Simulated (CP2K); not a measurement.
# C2H4F2 (1,1-difluoroethane): SVWN5/6-311+G(d,p)

Aim: the vertical ionisation energy of C2H4F2 (1,1-difluoroethane) at SVWN5/6-311+G**, from 2 runs. 

The calculation is run with CP2K 2026.2.

**What was measured.**

NIST CCCBDB quotes, for the gas: dipole moment 2.27 D.

How close the calculation comes is told below.

## Step 1: The system as given

C2H4F2: 8 atoms, total charge 0, spin state singlet. SMILES: `CC(F)F`. The coordinates come from a PBE0-D4/def2-TZVP relaxation.

Bond lengths: C1–C2 1.497 Å, C2–F3 1.361 Å, C2–F4 1.361 Å, C1–H5 1.091 Å, C1–H6 1.091 Å, C1–H7 1.090 Å, C2–H8 1.095 Å. Some angles: C1–C2–F3 110.3°, C1–C2–F4 110.3°, F3–C2–F4 107.0°, C1–C2–H8 114.0°, F3–C2–H8 107.5°, F4–C2–H8 107.5°, C2–C1–H5 109.4°, C2–C1–H6 109.9°, C2–C1–H7 109.9°, H5–C1–H6 109.3°.

## Step 2: A single-point energy at SVWN5/6-311+G(d,p)

Contents of molecule.inp:

```
&GLOBAL
   PROJECT molecule
   RUN_TYPE ENERGY
   PRINT_LEVEL MEDIUM
&END GLOBAL

&FORCE_EVAL
   METHOD QUICKSTEP
   &DFT
      BASIS_SET_FILE_NAME ./6_311pgss.basis
      POTENTIAL_FILE_NAME POTENTIAL
      CHARGE 0
      MULTIPLICITY 1
      &QS
         METHOD GAPW
         EPS_DEFAULT 1.0E-10
      &END QS
      &MGRID
         CUTOFF 280
         REL_CUTOFF 50
         NGRIDS 4
      &END MGRID
      &POISSON
         PERIODIC NONE
         POISSON_SOLVER MULTIPOLE
      &END POISSON
      &SCF
         SCF_GUESS ATOMIC
         EPS_SCF 1.0E-07
         MAX_SCF 150
         ADDED_MOS 10
         &DIAGONALIZATION
            ALGORITHM STANDARD
         &END DIAGONALIZATION
         &MIXING
            METHOD DIRECT_P_MIXING
            ALPHA 0.4
         &END MIXING
      &END SCF
      &XC
         &XC_FUNCTIONAL
            &LDA_X
            &END LDA_X
            &LDA_C_VWN
            &END LDA_C_VWN
         &END XC_FUNCTIONAL
      &END XC
      &PRINT
         &MOMENTS
            PERIODIC F
            REFERENCE COM
            MAX_MOMENT 1
         &END MOMENTS
         &MO ON
            ENERGIES T
            OCCUPATION_NUMBERS T
            NDIGITS 6
            &EACH
               QS_SCF 0
            &END EACH
            ADD_LAST NUMERIC
         &END MO
         &LOWDIN ON
         &END LOWDIN
         &HIRSHFELD OFF
         &END HIRSHFELD
         &MO_MOLDEN ON
            NDIGITS 8
         &END MO_MOLDEN
      &END PRINT
   &END DFT
   &SUBSYS
      &CELL
         ABC [angstrom] 10.6 11 10.9
         PERIODIC NONE
      &END CELL
      &COORD
         SCALED T
         C    0.50147642   0.57309091   0.51269266
         C    0.49625943   0.43710909   0.50980275
         F    0.58847642   0.38936364   0.58203211
         F    0.51703302   0.39584545   0.39386697
         H    0.59375000   0.60348182   0.48070183
         H    0.48633491   0.60538182   0.60613303
         H    0.42842925   0.61063636   0.45330734
         H    0.40625000   0.39909091   0.54078440
      &END COORD
      &KIND C
         BASIS_SET 6-311pGss
         POTENTIAL ALL
         LEBEDEV_GRID 194
         RADIAL_GRID 100
      &END KIND
      &KIND F
         BASIS_SET 6-311pGss
         POTENTIAL ALL
         LEBEDEV_GRID 194
         RADIAL_GRID 100
      &END KIND
      &KIND H
         BASIS_SET 6-311pGss
         POTENTIAL ALL
         LEBEDEV_GRID 194
         RADIAL_GRID 100
      &END KIND
   &END SUBSYS
&END FORCE_EVAL
```

Started as:

```console
OMP_NUM_THREADS=1 cp2k.psmp molecule.inp > molecule.out
```

Output:

```text
CP2K| version string:                                       CP2K version 2026.2
[...]
 GLOBAL| Method name                                                        CP2K
[...]
 GLOBAL| Run type                                                         ENERGY
[...]
 DFT| Spin restricted Kohn-Sham (RKS) calculation                            RKS
 DFT| Multiplicity                                                             1
[...]
 DFT| Charge                                                                   0
[...]
 FUNCTIONAL| LDA_X:
[...]
 FUNCTIONAL| LDA_C_VWN:
[...]
 QS| Method:                                                                GAPW
[...]
 QS| Density cutoff [a.u.]:                                                140.0
[...]
 QS| Relative density cutoff [a.u.]:                                        25.0
[...]
                             - Atoms:                                          8
[...]
                             - Spherical basis functions:                    112
[...]
 Number of electrons:                                                         34
[...]
     1 P_Mix/Diag. 0.40E+00    1.1     0.37700258      -276.9223782085 -2.77E+02
[...]
    14 DIIS/Diag.  0.30E-06    1.2     0.00000007      -276.3972246661 -5.68E-14
  *** SCF run converged in    14 steps ***
[...]
  Overlap energy of the core charge distribution:               0.00000350131908
  Self energy of the core charge distribution:               -272.99416844317636
  Core Hamiltonian energy:                                    -21.87227318060413
  Hartree energy:                                              73.24342096954867
  Exchange-correlation energy:                                -13.69486347872184
[...]
                     Mulliken Population Analysis
 #  Atom  Element  Kind  Atomic population                           Net charge
       1     C        1          6.522507                             -0.522507
       2     C        1          6.107137                             -0.107137
       3     F        2          9.102176                             -0.102176
       4     F        2          9.102195                             -0.102195
       5     H        3          0.785939                              0.214061
       6     H        3          0.792888                              0.207112
       7     H        3          0.792915                              0.207085
       8     H        3          0.794243                              0.205757
 # Total charge                             34.000000                 -0.000000
[...]
  Dipole moment [Debye]
    X= -0.1496358E+01 Y=  0.1726118E+01 Z=  0.6126946E+00  Total=      2.3651561
 ENERGY| Total FORCE_EVAL ( QS ) energy [hartree]           -276.397224666086743
[...]
```

It took 18 s on 1 thread of Arm Neoverse N1, shared host; peak memory 0.67 GiB.

## Step 3: The doublet cation

Contents of molecule.inp:

```
&GLOBAL
 PROJECT molecule
 RUN_TYPE ENERGY
 PRINT_LEVEL MEDIUM
&END
&FORCE_EVAL
 METHOD QUICKSTEP
 &DFT
  BASIS_SET_FILE_NAME ./6_311pgss.basis
  POTENTIAL_FILE_NAME POTENTIAL
  CHARGE 1
  MULTIPLICITY 2
  UNRESTRICTED_KOHN_SHAM T
  &QS
   METHOD GAPW
   EPS_DEFAULT 1.0E-10
  &END
  &MGRID
   CUTOFF 280
   REL_CUTOFF 50
   NGRIDS 4
  &END
  ! no periodic images
  &POISSON
   PERIODIC NONE
   POISSON_SOLVER MULTIPOLE
  &END
  ! self-consistent field
  &SCF
   SCF_GUESS ATOMIC
   EPS_SCF 1.0E-06
   MAX_SCF 30
   &OT
    MINIMIZER DIIS
    PRECONDITIONER FULL_SINGLE_INVERSE
   &END
   &OUTER_SCF
    EPS_SCF 1.0E-06
    MAX_SCF 10
   &END
  &END
  &XC
   &XC_FUNCTIONAL
    &LDA_X
    &END
    &LDA_C_VWN
    &END
   &END
  &END
  ! extra output
  &PRINT
   &MOMENTS
    PERIODIC F
    REFERENCE COM
    MAX_MOMENT 1
   &END
   &MO_CUBES
    NLUMO 3
    NHOMO -1
    WRITE_CUBE F
   &END
   &LOWDIN ON
   &END
   &HIRSHFELD OFF
   &END
   &MO_MOLDEN ON
    NDIGITS 8
    NLUMO 3
   &END
  &END
 &END
 ! atoms, cell and kinds
 &SUBSYS
  &CELL
   ABC 10.6 11 10.9
   PERIODIC NONE
  &END
  &COORD
   C      5.315650     6.304000     5.588350
   C      5.260350     4.808200     5.556850
   F      6.237850     4.283000     6.344150
   F      5.480550     4.354300     4.293150
   H      6.293750     6.638300     5.239650
   H      5.155150     6.659200     6.606850
   H      4.541350     6.717000     4.941050
   H      4.306250     4.390000     5.894550
  &END
  &KIND C
   BASIS_SET 6-311pGss
   POTENTIAL ALL
   LEBEDEV_GRID 194
   RADIAL_GRID 100
  &END
  &KIND F
   BASIS_SET 6-311pGss
   POTENTIAL ALL
   LEBEDEV_GRID 194
   RADIAL_GRID 100
  &END
  &KIND H
   BASIS_SET 6-311pGss
   POTENTIAL ALL
   LEBEDEV_GRID 194
   RADIAL_GRID 100
  &END
 &END
&END
```

Started as:

```console
OMP_NUM_THREADS=1 cp2k.psmp -i molecule.inp -o molecule.out
```

Output (excerpt; [...] marks lines left out):

```text
CP2K| version string:                                       CP2K version 2026.2
[...]
 GLOBAL| Method name                                                        CP2K
[...]
 GLOBAL| Run type                                                         ENERGY
[...]
 DFT| Spin unrestricted (spin-polarized) Kohn-Sham calculation               UKS
 DFT| Multiplicity                                                             2
[...]
 DFT| Charge                                                                   1
[...]
 FUNCTIONAL| LDA_X:
[...]
 FUNCTIONAL| LDA_C_VWN:
[...]
 QS| Method:                                                                GAPW
[...]
 QS| Density cutoff [a.u.]:                                                140.0
[...]
 QS| Relative density cutoff [a.u.]:                                        25.0
[...]
                             - Atoms:                                          8
[...]
                             - Spherical basis functions:                    112
[...]
 Number of electrons:                                                         17
[...]
     1 OT DIIS     0.80E-01    1.9     0.27685930      -255.3239558740 -2.55E+02
[...]
    17 OT DIIS     0.80E-01    2.2     0.00000090      -275.9555262867 -1.38E-11
  *** SCF run converged in    17 steps ***
[...]
  Overlap energy of the core charge distribution:               0.00000350131780
  Self energy of the core charge distribution:               -272.99416844317636
  Core Hamiltonian energy:                                    -22.42742617204776
  Hartree energy:                                              73.88639929911817
  Exchange-correlation energy:                                -13.31358790239623
[...]
                     Mulliken Population Analysis
 #  Atom  Element  Kind  Atomic population (alpha,beta) Net charge  Spin moment
       1     C        1         3.327634     3.146047    -0.473681     0.181587
       2     C        1         3.130522     2.990901    -0.121423     0.139621
       3     F        2         4.547619     4.300181     0.152200     0.247437
       4     F        2         4.547605     4.299992     0.152403     0.247612
       5     H        3         0.362514     0.329476     0.308010     0.033038
[...]
  Dipole moment [Debye]
    X= -0.2414377E+01 Y=  0.2648157E+01 Z=  0.9833634E+00  Total=      3.7160403
[...]
 HOMO - LUMO gap [eV] :    0.734514
 ENERGY| Total FORCE_EVAL ( QS ) energy [hartree]           -275.955526286707197
[...]
```

It took 10 min on 1 thread of Arm Neoverse N1, shared host; peak memory 0.72 GiB.

## Step 4: What came out

At SVWN5/6-311+G**:

| quantity | value |
| --- | --- |
| singlet C2H4F2: total energy | -276.39722 Eh |
| singlet C2H4F2: dipole moment | 2.37 D |
| singlet C2H4F2: HOMO energy | -8.14 eV |
| singlet C2H4F2: LUMO energy | -0.18 eV |
| singlet C2H4F2: HOMO–LUMO gap | 7.95 eV |
| doublet cation: total energy | -275.95553 Eh |
| doublet cation: HOMO energy (highest over α and β) | -16.67 eV |
| doublet cation: LUMO energy (lowest over α and β) | -15.93 eV |
| doublet cation: ⟨S²⟩ | 0.751 |
| vertical ionisation energy (to the doublet cation) | 12.019 eV |

What this shows: The vertical ionisation energy comes to 12.02 eV (277 kcal/mol). −ε(HOMO) before ionisation, 8.14 eV, is 3.88 eV below this ionisation energy. At SVWN5/6-311+G**: Experiment gives 2.27 D for the dipole moment (NIST CCCBDB), so the computed value is 0.10 D (4 %) too high.
